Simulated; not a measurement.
System: chalcopyrite CuGaSe2. Method: PBE-D4 (plane waves, PAW).

Settings: plane-wave cutoff 520 eV, 8×8×8 k mesh, Fermi–Dirac smearing 0.01 eV, no spin polarisation, scalar-relativistic PAW data made under PBE.

Properties against volume (c/a stays close to 1.985):

Shape and atoms are relaxed at each volume.

```json
[
 {"V (Å³/atom)": "20.769", "P (GPa)": "3.14", "direct gap at Γ (eV)": "0.353"},
 {"V (Å³/atom)": "21.202", "P (GPa)": "1.48", "direct gap at Γ (eV)": "0.262"},
 {"V (Å³/atom)": "21.634", "P (GPa)": "0.00", "direct gap at Γ (eV)": "0.176"},
 {"V (Å³/atom)": "22.067", "P (GPa)": "-1.32", "direct gap at Γ (eV)": "0.095"},
 {"V (Å³/atom)": "22.500", "P (GPa)": "-2.48", "direct gap at Γ (eV)": "0.020"}
]
```

Measured, for comparison: band gap 1.67 eV (temperature not stated, not corrected to a static lattice, direct or pseudo-direct at Γ; as tabulated in Ghosh et al. (2024), arXiv:2401.16805).

Spin–orbit coupling is not included.
